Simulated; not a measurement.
WS₂ (P6_3/mmc): measured values beside static-lattice DFT from the program (plane waves, PAW), each functional on its own relaxed cell.

Basis and source of the measured values:
- a, c: room temperature; 300 K; as given in arXiv:1605.07067
- gap: bulk 2H; room temperature; as given in Carlos M. O. Bastos, Rafael Besse, Juarez L. F. Da Silva et al., Physical Review Materials (2019), arXiv:1903.08112
- ΔH_f: room temperature; 298 K; as given in Amanda Wang, Ryan Kingsbury, Matthew McDermott et al., Scientific Reports (2021), doi:10.1038/s41598-021-94550-5

```tsv
quantity	measured	PBE	r²SCAN
a (Å)	[?]	3.188	3.182
c (Å)	[?]	14.828	13.070
gap (eV)	[?]	1.62	1.37
ΔH_f (eV/atom)	[?]	-0.83	-0.91
```

### Question
What belongs in the gaps?

### Answer

- a (Å), measured: 3.153
- c (Å), measured: 12.323
- gap (eV), measured: 1.35
- ΔH_f (eV/atom), measured: -0.90

A length over 15 % off may mean another phase or state, or a fault of the measured value.

Where the basis is not the static lattice, differences also hold thermal and zero-point effects, which the calculations leave out.

Relaxed far from the usual cell of the phase: WS2, P6_3/mmc (W on 2c, S on 4f) with PBE. Weakly bound layers, chains or molecules computed without a dispersion correction, so cells and soft constants are ill determined: WS2, P6_3/mmc (W on 2c, S on 4f) with PBE; WS2, P6_3/mmc (W on 2c, S on 4f) with r²SCAN. All cells were relaxed under the symmetry of their starts (and spin orders); stability against distortions was not tested throughout. Rows with no word on spin ran without spin polarisation. Scalar-relativistic: spin–orbit coupling is off unless named, which matters more the heavier the elements.

Potentials: the earlier of the program's two PAW sets. The files were generated under PBE; for other functionals the program regenerates the frozen cores, and for LDA and PBEsol the local potential too.

The program is a plane-wave DFT code.

Formation energies count from the lowest solids of the elements computed at the same level, not from gases.
